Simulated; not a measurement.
# BH4+ (singlet): r2SCANh, wB97M-V, B2PLYP over a scan of the scale of all distances, cc-pVDZ, part 2 of 3

Gaussian basis; cc-pVDZ, all electrons in the functionals, frozen cores in the correlation of double hybrids and RPA. Earlier steps stand in the parts before.

### Step 13. wB97M-V, 1.317

in.yaml reads:

```yaml
crystal:
  periodic: [false, false, false]
  atoms:
    - {symbol: B, position_ang: [0.000000, 0.000000, 0.000000]}
    - {symbol: H, position_ang: [-0.020523, 1.134498, 1.119230]}
    - {symbol: H, position_ang: [-0.028082, -1.119406, 1.134162]}
    - {symbol: H, position_ang: [0.028082, 1.119406, -1.134162]}
    - {symbol: H, position_ang: [0.020523, -1.134498, -1.119230]}
basis:
  gaussian: {orbitals: cc-pVDZ}
total_charge: 1
magnetization: {spin_polarized: true, initial_magnetization: 0}
hamiltonian: {xc: {name: wB97M-V}}
output: {forces: true, orbitals: {seedname: orbitals}}
```

Launch:

```sh
> dft run in.yaml --threads 1 --pin off --events-out ev --progress --plain --max-ram 2393MiB
```

Log:

```text
Functional definition: wB97M-V
  name "wB97M-V"
  cite "Mardirossian & Head-Gordon, J. Chem. Phys. 144, 214110 (2016) doi:10.1063/1.4952647"
  cite "Becke, J. Chem. Phys. 107, 8554 (1997) doi:10.1063/1.475007"
  cite "Vydrov & Van Voorhis, J. Chem. Phys. 133, 244103 (2010) doi:10.1063/1.3521275"
  # Of w^i u^j: cxij and so on, Table III.
  parameter omega = 0.3/bohr
  parameter cx = 0.15
  parameter cx01 = 1.007
  parameter cx10 = 0.259
  parameter css00 = 0.443
  parameter css04 = -1.437
  parameter css10 = -4.535
  parameter css20 = -3.390
  parameter css43 = 4.278
  parameter cos00 = 1.000
  parameter cos10 = 1.358
  parameter cos20 = 2.924
  parameter cos21 = -8.812
  parameter cos60 = -1.390
  parameter cos61 = 9.142
  parameter b = 6.0
  parameter c = 0.01
  gx(w, u) = 1 - cx + cx01*u + cx10*w
  gss(w, u) = css00 + css04*u^4 + css10*w + css20*w^2 + css43*w^4*u^3
  gos(w, u) = cos00 + cos10*w + (cos20 + cos21*u)*w^2 + (cos60 + cos61*u)*w^6
  exchange = spin_sum(e_x_unif_sr(omega)*gx(b97_w, b97_u_x)) + cx*exact_x_sr(omega) + exact_x_lr(omega)
  correlation = spin_sum(e_c_pw_mod_same_spin*gss(b97_w, b97_u_same))
      + integral(e_c_pw_mod_opposite_spin*gos(b97_w_opposite, b97_u_opposite)) + vv10(b, c)
309 factors; integrals over basis functions are off by at most 1.0e-3 eV
126 factors; integrals over basis functions are off by at most 1.6e-5 eV
mean field evaluation 1: about -724.2160 eV, gradient 6.6e0 eV
mean field evaluation 2: about -724.5347 eV, gradient 2.7e0 eV
mean field evaluation 4: about -724.5991 eV, gradient 3.8e-2 eV
mean field evaluation 8: about -724.5945 eV, gradient 2.4e-4 eV
mean field -724.59452618 eV, -26.6283576894 hartree, gradient 3.1e-5 eV, S^2 0.000000; 1 other end points of the search recorded, 0 dependent functions left out
the calculation of the forces begins
reference -724.59455891 eV, -26.6283588923 hartree; 4, 4 occupied and 30, 30 virtual orbitals, 309 factors
Total energy: -724.59455891 eV, -26.6283588923 hartree
Atom 0 at     0.000000     0.000000     0.000000 Å, force     0.000000    -0.000000     0.000000 eV/Å
Atom 1 at    -0.020523     1.134498     1.119230 Å, force     0.044265    -2.446924    -2.413993 eV/Å
Atom 2 at    -0.028082    -1.119406     1.134162 Å, force     0.060568     2.414374    -2.446199 eV/Å
Atom 3 at     0.028082     1.119406    -1.134162 Å, force    -0.060568    -2.414374     2.446199 eV/Å
Atom 4 at     0.020523    -1.134498    -1.119230 Å, force    -0.044265     2.446924     2.413993 eV/Å
Dipole moment:    -0.000000    -0.000000    -0.000000 e Å
```

Run time: 2.3 s. Hardware: 1 thread of Arm Neoverse V1, shared host.

From the report: ⟨S²⟩ of the determinant 0.000 (pure singlet: 0.00).

From 1.000: +335.6 kJ/mol.

### Step 14. wB97M-V, 1.523

in.yaml reads:

```yaml
crystal:
  periodic: [false, false, false]
  atoms:
    - {symbol: B, position_ang: [0.000000, 0.000000, 0.000000]}
    - {symbol: H, position_ang: [-0.023733, 1.311952, 1.294296]}
    - {symbol: H, position_ang: [-0.032475, -1.294500, 1.311563]}
    - {symbol: H, position_ang: [0.032475, 1.294500, -1.311563]}
    - {symbol: H, position_ang: [0.023733, -1.311952, -1.294296]}
basis:
  gaussian: {orbitals: cc-pVDZ}
total_charge: 1
magnetization: {spin_polarized: true, initial_magnetization: 0}
hamiltonian: {xc: {name: wB97M-V}}
output: {orbitals: {seedname: orbitals}}
```

Same command.

Log:

```text
Functional definition: wB97M-V
  name "wB97M-V"
  cite "Mardirossian & Head-Gordon, J. Chem. Phys. 144, 214110 (2016) doi:10.1063/1.4952647"
  cite "Becke, J. Chem. Phys. 107, 8554 (1997) doi:10.1063/1.475007"
  cite "Vydrov & Van Voorhis, J. Chem. Phys. 133, 244103 (2010) doi:10.1063/1.3521275"
  # Of w^i u^j: cxij and so on, Table III.
  parameter omega = 0.3/bohr
  parameter cx = 0.15
  parameter cx01 = 1.007
  parameter cx10 = 0.259
  parameter css00 = 0.443
  parameter css04 = -1.437
  parameter css10 = -4.535
  parameter css20 = -3.390
  parameter css43 = 4.278
  parameter cos00 = 1.000
  parameter cos10 = 1.358
  parameter cos20 = 2.924
  parameter cos21 = -8.812
  parameter cos60 = -1.390
  parameter cos61 = 9.142
  parameter b = 6.0
  parameter c = 0.01
  gx(w, u) = 1 - cx + cx01*u + cx10*w
  gss(w, u) = css00 + css04*u^4 + css10*w + css20*w^2 + css43*w^4*u^3
  gos(w, u) = cos00 + cos10*w + (cos20 + cos21*u)*w^2 + (cos60 + cos61*u)*w^6
  exchange = spin_sum(e_x_unif_sr(omega)*gx(b97_w, b97_u_x)) + cx*exact_x_sr(omega) + exact_x_lr(omega)
  correlation = spin_sum(e_c_pw_mod_same_spin*gss(b97_w, b97_u_same))
      + integral(e_c_pw_mod_opposite_spin*gos(b97_w_opposite, b97_u_opposite)) + vv10(b, c)
386 factors; their error is unknown
126 factors; integrals over basis functions are off by at most 1.8e-5 eV
mean field evaluation 1: about -720.7493 eV, gradient 5.6e0 eV
mean field evaluation 2: about -721.0205 eV, gradient 2.9e0 eV
mean field evaluation 4: about -721.1090 eV, gradient 5.5e-2 eV
mean field evaluation 8: about -721.0901 eV, gradient 7.0e-4 eV
mean field evaluation 16: about -721.1132 eV, gradient 4.6e-1 eV
mean field evaluation 32: about -721.1263 eV, gradient 3.4e-6 eV
mean field -721.12627066 eV, -26.5009016497 hartree, gradient 3.3e-6 eV, S^2 0.314101; 7 other end points of the search recorded, 0 dependent functions left out
reference -721.12630494 eV, -26.5009029097 hartree; 4, 4 occupied and 30, 30 virtual orbitals, 386 factors
Total energy: -721.12630494 eV, -26.5009029097 hartree
```

Run time: 9.5 s. Hardware: 1 thread of Arm Neoverse V1, shared host.

From the report: ⟨S²⟩ of the determinant 0.314 (pure singlet: 0.00).

From 1.000: +670.2 kJ/mol.

### Step 15. wB97M-V, 1.718

in.yaml reads:

```yaml
crystal:
  periodic: [false, false, false]
  atoms:
    - {symbol: B, position_ang: [0.000000, 0.000000, 0.000000]}
    - {symbol: H, position_ang: [-0.026772, 1.479930, 1.460013]}
    - {symbol: H, position_ang: [-0.036633, -1.460243, 1.479492]}
    - {symbol: H, position_ang: [0.036633, 1.460243, -1.479492]}
    - {symbol: H, position_ang: [0.026772, -1.479930, -1.460013]}
basis:
  gaussian: {orbitals: cc-pVDZ}
total_charge: 1
magnetization: {spin_polarized: true, initial_magnetization: 0}
hamiltonian: {xc: {name: wB97M-V}}
output: {orbitals: {seedname: orbitals}}
```

Same command.

Log:

```text
Functional definition: wB97M-V
  name "wB97M-V"
  cite "Mardirossian & Head-Gordon, J. Chem. Phys. 144, 214110 (2016) doi:10.1063/1.4952647"
  cite "Becke, J. Chem. Phys. 107, 8554 (1997) doi:10.1063/1.475007"
  cite "Vydrov & Van Voorhis, J. Chem. Phys. 133, 244103 (2010) doi:10.1063/1.3521275"
  # Of w^i u^j: cxij and so on, Table III.
  parameter omega = 0.3/bohr
  parameter cx = 0.15
  parameter cx01 = 1.007
  parameter cx10 = 0.259
  parameter css00 = 0.443
  parameter css04 = -1.437
  parameter css10 = -4.535
  parameter css20 = -3.390
  parameter css43 = 4.278
  parameter cos00 = 1.000
  parameter cos10 = 1.358
  parameter cos20 = 2.924
  parameter cos21 = -8.812
  parameter cos60 = -1.390
  parameter cos61 = 9.142
  parameter b = 6.0
  parameter c = 0.01
  gx(w, u) = 1 - cx + cx01*u + cx10*w
  gss(w, u) = css00 + css04*u^4 + css10*w + css20*w^2 + css43*w^4*u^3
  gos(w, u) = cos00 + cos10*w + (cos20 + cos21*u)*w^2 + (cos60 + cos61*u)*w^6
  exchange = spin_sum(e_x_unif_sr(omega)*gx(b97_w, b97_u_x)) + cx*exact_x_sr(omega) + exact_x_lr(omega)
  correlation = spin_sum(e_c_pw_mod_same_spin*gss(b97_w, b97_u_same))
      + integral(e_c_pw_mod_opposite_spin*gos(b97_w_opposite, b97_u_opposite)) + vv10(b, c)
386 factors; their error is unknown
126 factors; integrals over basis functions are off by at most 2.0e-5 eV
mean field evaluation 1: about -717.6615 eV, gradient 5.1e0 eV
mean field evaluation 2: about -717.9058 eV, gradient 3.1e0 eV
mean field evaluation 4: about -718.0212 eV, gradient 7.2e-2 eV
mean field evaluation 8: about -718.0031 eV, gradient 1.9e-3 eV
mean field evaluation 16: about -718.4755 eV, gradient 1.8e0 eV
mean field evaluation 32: about -716.0328 eV, gradient 8.1e0 eV
mean field evaluation 64: about -718.4936 eV, gradient 1.2e-1 eV
mean field -718.78873346 eV, -26.4149987421 hartree, gradient 3.5e-5 eV, S^2 1.265099; 8 other end points of the search recorded, 0 dependent functions left out
reference -718.78876794 eV, -26.4150000094 hartree; 4, 4 occupied and 30, 30 virtual orbitals, 386 factors
Total energy: -718.78876794 eV, -26.4150000094 hartree
```

Wall time 9 s (1 thread of Arm Neoverse V1, shared host).

From the report: ⟨S²⟩ of the determinant 1.265 (pure singlet: 0.00). The determinant is far from a pure spin state, so its energy mixes those of several spin states (harmless only where they are near-degenerate, as at dissociation).

From 1.000: +895.8 kJ/mol.

### Step 16. wB97M-V, 1.993

in.yaml reads:

```yaml
crystal:
  periodic: [false, false, false]
  atoms:
    - {symbol: B, position_ang: [0.000000, 0.000000, 0.000000]}
    - {symbol: H, position_ang: [-0.031057, 1.716822, 1.693717]}
    - {symbol: H, position_ang: [-0.042497, -1.693984, 1.716314]}
    - {symbol: H, position_ang: [0.042497, 1.693984, -1.716314]}
    - {symbol: H, position_ang: [0.031057, -1.716822, -1.693717]}
basis:
  gaussian: {orbitals: cc-pVDZ}
total_charge: 1
magnetization: {spin_polarized: true, initial_magnetization: 0}
hamiltonian: {xc: {name: wB97M-V}}
output: {orbitals: {seedname: orbitals}}
```

Launched as before.

Log:

```text
Functional definition: wB97M-V
  name "wB97M-V"
  cite "Mardirossian & Head-Gordon, J. Chem. Phys. 144, 214110 (2016) doi:10.1063/1.4952647"
  cite "Becke, J. Chem. Phys. 107, 8554 (1997) doi:10.1063/1.475007"
  cite "Vydrov & Van Voorhis, J. Chem. Phys. 133, 244103 (2010) doi:10.1063/1.3521275"
  # Of w^i u^j: cxij and so on, Table III.
  parameter omega = 0.3/bohr
  parameter cx = 0.15
  parameter cx01 = 1.007
  parameter cx10 = 0.259
  parameter css00 = 0.443
  parameter css04 = -1.437
  parameter css10 = -4.535
  parameter css20 = -3.390
  parameter css43 = 4.278
  parameter cos00 = 1.000
  parameter cos10 = 1.358
  parameter cos20 = 2.924
  parameter cos21 = -8.812
  parameter cos60 = -1.390
  parameter cos61 = 9.142
  parameter b = 6.0
  parameter c = 0.01
  gx(w, u) = 1 - cx + cx01*u + cx10*w
  gss(w, u) = css00 + css04*u^4 + css10*w + css20*w^2 + css43*w^4*u^3
  gos(w, u) = cos00 + cos10*w + (cos20 + cos21*u)*w^2 + (cos60 + cos61*u)*w^6
  exchange = spin_sum(e_x_unif_sr(omega)*gx(b97_w, b97_u_x)) + cx*exact_x_sr(omega) + exact_x_lr(omega)
  correlation = spin_sum(e_c_pw_mod_same_spin*gss(b97_w, b97_u_same))
      + integral(e_c_pw_mod_opposite_spin*gos(b97_w_opposite, b97_u_opposite)) + vv10(b, c)
386 factors; their error is unknown
126 factors; integrals over basis functions are off by at most 2.4e-5 eV
mean field evaluation 1: about -714.1988 eV, gradient 4.1e0 eV
mean field evaluation 2: about -714.3892 eV, gradient 2.7e0 eV
mean field evaluation 4: about -714.5009 eV, gradient 9.7e-2 eV
mean field evaluation 8: about -714.4849 eV, gradient 1.9e-3 eV
mean field evaluation 16: about -714.8069 eV, gradient 2.1e0 eV
mean field evaluation 32: about -717.3387 eV, gradient 4.1e-2 eV
mean field evaluation 64: about -716.8397 eV, gradient 3.8e-3 eV
mean field -717.33866476 eV, -26.3617097005 hartree, gradient 1.4e-5 eV, S^2 1.854739; 8 other end points of the search recorded, 0 dependent functions left out
reference -717.33870088 eV, -26.3617110277 hartree; 4, 4 occupied and 30, 30 virtual orbitals, 386 factors
Total energy: -717.33870088 eV, -26.3617110277 hartree
```

Wall time 9 s (1 thread of Arm Neoverse V1, shared host).

From the report: ⟨S²⟩ of the determinant 1.855 (pure singlet: 0.00). The determinant is far from a pure spin state, so its energy mixes those of several spin states (harmless only where they are near-degenerate, as at dissociation).

From 1.000: +1035.7 kJ/mol.

### Step 17. wB97M-V, 2.369

in.yaml reads:

```yaml
crystal:
  periodic: [false, false, false]
  atoms:
    - {symbol: B, position_ang: [0.000000, 0.000000, 0.000000]}
    - {symbol: H, position_ang: [-0.036916, 2.040719, 2.013254]}
    - {symbol: H, position_ang: [-0.050514, -2.013572, 2.040114]}
    - {symbol: H, position_ang: [0.050514, 2.013572, -2.040114]}
    - {symbol: H, position_ang: [0.036916, -2.040719, -2.013254]}
basis:
  gaussian: {orbitals: cc-pVDZ}
total_charge: 1
magnetization: {spin_polarized: true, initial_magnetization: 0}
hamiltonian: {xc: {name: wB97M-V}}
output: {orbitals: {seedname: orbitals}}
```

The command is unchanged.

Log:

```text
Functional definition: wB97M-V
  name "wB97M-V"
  cite "Mardirossian & Head-Gordon, J. Chem. Phys. 144, 214110 (2016) doi:10.1063/1.4952647"
  cite "Becke, J. Chem. Phys. 107, 8554 (1997) doi:10.1063/1.475007"
  cite "Vydrov & Van Voorhis, J. Chem. Phys. 133, 244103 (2010) doi:10.1063/1.3521275"
  # Of w^i u^j: cxij and so on, Table III.
  parameter omega = 0.3/bohr
  parameter cx = 0.15
  parameter cx01 = 1.007
  parameter cx10 = 0.259
  parameter css00 = 0.443
  parameter css04 = -1.437
  parameter css10 = -4.535
  parameter css20 = -3.390
  parameter css43 = 4.278
  parameter cos00 = 1.000
  parameter cos10 = 1.358
  parameter cos20 = 2.924
  parameter cos21 = -8.812
  parameter cos60 = -1.390
  parameter cos61 = 9.142
  parameter b = 6.0
  parameter c = 0.01
  gx(w, u) = 1 - cx + cx01*u + cx10*w
  gss(w, u) = css00 + css04*u^4 + css10*w + css20*w^2 + css43*w^4*u^3
  gos(w, u) = cos00 + cos10*w + (cos20 + cos21*u)*w^2 + (cos60 + cos61*u)*w^6
  exchange = spin_sum(e_x_unif_sr(omega)*gx(b97_w, b97_u_x)) + cx*exact_x_sr(omega) + exact_x_lr(omega)
  correlation = spin_sum(e_c_pw_mod_same_spin*gss(b97_w, b97_u_same))
      + integral(e_c_pw_mod_opposite_spin*gos(b97_w_opposite, b97_u_opposite)) + vv10(b, c)
386 factors; their error is unknown
126 factors; integrals over basis functions are off by at most 5.2e-5 eV
mean field evaluation 1: about -711.1848 eV, gradient 2.0e0 eV
mean field evaluation 2: about -711.2850 eV, gradient 8.3e-1 eV
mean field evaluation 4: about -711.3200 eV, gradient 1.4e-1 eV
mean field evaluation 8: about -711.3041 eV, gradient 8.3e-3 eV
mean field evaluation 16: about -711.7839 eV, gradient 3.1e0 eV
mean field evaluation 32: about -716.6135 eV, gradient 1.3e-4 eV
mean field evaluation 64: about -716.5298 eV, gradient 7.0e-3 eV
mean field -716.61347452 eV, -26.3350594506 hartree, gradient 1.4e-5 eV, S^2 1.977182; 8 other end points of the search recorded, 0 dependent functions left out
reference -716.61351880 eV, -26.3350610777 hartree; 4, 4 occupied and 30, 30 virtual orbitals, 386 factors
Total energy: -716.61351880 eV, -26.3350610777 hartree
```

Run time: 8.5 s. Hardware: 1 thread of Arm Neoverse V1, shared host.

From the report: ⟨S²⟩ of the determinant 1.977 (pure singlet: 0.00). The determinant is far from a pure spin state, so its energy mixes those of several spin states (harmless only where they are near-degenerate, as at dissociation).

From 1.000: +1105.7 kJ/mol.

### Step 18. B2PLYP, 0.872

in.yaml reads:

```yaml
crystal:
  periodic: [false, false, false]
  atoms:
    - {symbol: B, position_ang: [0.000000, 0.000000, 0.000000]}
    - {symbol: H, position_ang: [-0.013588, 0.751164, 0.741054]}
    - {symbol: H, position_ang: [-0.018594, -0.741171, 0.750941]}
    - {symbol: H, position_ang: [0.018594, 0.741171, -0.750941]}
    - {symbol: H, position_ang: [0.013588, -0.751164, -0.741054]}
basis:
  gaussian: {orbitals: cc-pVDZ}
total_charge: 1
hamiltonian: {xc: {name: B2PLYP}}
correlation: {electrons: outside_noble_gas}
```

Launched as before.

Log, shortened:

```text
Functional definition: B2PLYP
  name "B2PLYP"
  cite "Grimme, J. Chem. Phys. 124, 034108 (2006) doi:10.1063/1.2148954"
  cite "Becke, Phys. Rev. A 38, 3098 (1988) doi:10.1103/PhysRevA.38.3098"
  cite "Lee, Yang & Parr, Phys. Rev. B 37, 785 (1988) doi:10.1103/PhysRevB.37.785"
[...]
301 factors; integrals over basis functions are off by at most 1.5e-3 eV
[...]
mean field -725.44178477 eV, -26.6594938681 hartree, gradient 1.3e-6 eV, S^2 0.000000; 0 other end points of the search recorded, 0 dependent functions left out
1 core orbitals not correlated: weight in the atoms' cores, before any rotation towards them, 1.000 or more for the frozen orbitals, at most 0.000 for the correlated occupied ones
reference -725.44188606 eV, -26.6594975906 hartree; 3, 3 occupied and 30, 30 virtual orbitals, 301 factors
second order -3.34311189 eV of doubles, -0.00000000 eV of singles
Total energy: -726.34452627 eV, -26.6926690064 hartree
```

It took 0.48 s on 1 thread of Arm Neoverse V1, shared host.

### Step 19. B2PLYP, 1.000

in.yaml reads:

```yaml
crystal:
  periodic: [false, false, false]
  atoms:
    - {symbol: B, position_ang: [0.000000, 0.000000, 0.000000]}
    - {symbol: H, position_ang: [-0.015583, 0.861426, 0.849833]}
    - {symbol: H, position_ang: [-0.021323, -0.849967, 0.861171]}
    - {symbol: H, position_ang: [0.021323, 0.849967, -0.861171]}
    - {symbol: H, position_ang: [0.015583, -0.861426, -0.849833]}
basis:
  gaussian: {orbitals: cc-pVDZ}
total_charge: 1
hamiltonian: {xc: {name: B2PLYP}}
correlation: {electrons: outside_noble_gas}
```

The command is unchanged.

Log, shortened:

```text
Functional definition: B2PLYP
  name "B2PLYP"
  cite "Grimme, J. Chem. Phys. 124, 034108 (2006) doi:10.1063/1.2148954"
  cite "Becke, Phys. Rev. A 38, 3098 (1988) doi:10.1103/PhysRevA.38.3098"
  cite "Lee, Yang & Parr, Phys. Rev. B 37, 785 (1988) doi:10.1103/PhysRevB.37.785"
[...]
305 factors; integrals over basis functions are off by at most 9.1e-4 eV
[...]
mean field -726.89725917 eV, -26.7129815659 hartree, gradient 1.6e-6 eV, S^2 0.000000; 0 other end points of the search recorded, 0 dependent functions left out
1 core orbitals not correlated: weight in the atoms' cores, before any rotation towards them, 1.000 or more for the frozen orbitals, at most 0.000 for the correlated occupied ones
reference -726.89736469 eV, -26.7129854438 hartree; 3, 3 occupied and 30, 30 virtual orbitals, 305 factors
second order -3.57059078 eV of doubles, -0.00000000 eV of singles
Total energy: -727.86142420 eV, -26.7484139773 hartree
```

It took 0.48 s on 1 thread of Arm Neoverse V1, shared host.

### Step 20. B2PLYP, 1.105

in.yaml reads:

```yaml
crystal:
  periodic: [false, false, false]
  atoms:
    - {symbol: B, position_ang: [0.000000, 0.000000, 0.000000]}
    - {symbol: H, position_ang: [-0.017219, 0.951876, 0.939065]}
    - {symbol: H, position_ang: [-0.023562, -0.939213, 0.951594]}
    - {symbol: H, position_ang: [0.023562, 0.939213, -0.951594]}
    - {symbol: H, position_ang: [0.017219, -0.951876, -0.939065]}
basis:
  gaussian: {orbitals: cc-pVDZ}
total_charge: 1
hamiltonian: {xc: {name: B2PLYP}}
correlation: {electrons: outside_noble_gas}
```

The command is unchanged.

Log, shortened:

```text
Functional definition: B2PLYP
  name "B2PLYP"
  cite "Grimme, J. Chem. Phys. 124, 034108 (2006) doi:10.1063/1.2148954"
  cite "Becke, Phys. Rev. A 38, 3098 (1988) doi:10.1103/PhysRevA.38.3098"
  cite "Lee, Yang & Parr, Phys. Rev. B 37, 785 (1988) doi:10.1103/PhysRevB.37.785"
[...]
305 factors; integrals over basis functions are off by at most 1.1e-3 eV
[...]
mean field -726.36148620 eV, -26.6932922723 hartree, gradient 1.5e-6 eV, S^2 0.000000; 0 other end points of the search recorded, 0 dependent functions left out
1 core orbitals not correlated: weight in the atoms' cores, before any rotation towards them, 1.000 or more for the frozen orbitals, at most 0.000 for the correlated occupied ones
reference -726.36159611 eV, -26.6932963113 hartree; 3, 3 occupied and 30, 30 virtual orbitals, 305 factors
second order -3.77227221 eV of doubles, -0.00000000 eV of singles
Total energy: -727.38010960 eV, -26.7307259920 hartree
```

Wall time 1 s (1 thread of Arm Neoverse V1, shared host).

From 1.000: +46.4 kJ/mol.

### Step 21. B2PLYP, 1.317

in.yaml reads:

```yaml
crystal:
  periodic: [false, false, false]
  atoms:
    - {symbol: B, position_ang: [0.000000, 0.000000, 0.000000]}
    - {symbol: H, position_ang: [-0.020523, 1.134498, 1.119230]}
    - {symbol: H, position_ang: [-0.028082, -1.119406, 1.134162]}
    - {symbol: H, position_ang: [0.028082, 1.119406, -1.134162]}
    - {symbol: H, position_ang: [0.020523, -1.134498, -1.119230]}
basis:
  gaussian: {orbitals: cc-pVDZ}
total_charge: 1
magnetization: {spin_polarized: true, initial_magnetization: 0}
hamiltonian: {xc: {name: B2PLYP}}
correlation: {electrons: outside_noble_gas}
```

The command is unchanged.

Log, shortened:

```text
Functional definition: B2PLYP
  name "B2PLYP"
  cite "Grimme, J. Chem. Phys. 124, 034108 (2006) doi:10.1063/1.2148954"
  cite "Becke, Phys. Rev. A 38, 3098 (1988) doi:10.1103/PhysRevA.38.3098"
  cite "Lee, Yang & Parr, Phys. Rev. B 37, 785 (1988) doi:10.1103/PhysRevB.37.785"
[...]
309 factors; integrals over basis functions are off by at most 1.0e-3 eV
[...]
mean field -723.33150674 eV, -26.5819425811 hartree, gradient 1.3e-6 eV, S^2 0.000000; 4 other end points of the search recorded, 0 dependent functions left out
1 core orbitals not correlated: weight in the atoms' cores, before any rotation towards them, 1.000 or more for the frozen orbitals, at most 0.000 for the correlated occupied ones
reference -723.33162569 eV, -26.5819469522 hartree; 3, 3 occupied and 30, 30 virtual orbitals, 309 factors
second order -4.26655088 eV of doubles, -0.00000000 eV of singles
Total energy: -724.48359442 eV, -26.6242810224 hartree
```

Run time: 1.6 s. Hardware: 1 thread of Arm Neoverse V1, shared host.

From the report: ⟨S²⟩ of the determinant 0.000 (pure singlet: 0.00).

From 1.000: +325.9 kJ/mol.

(Part 2 of 3 ends here.)
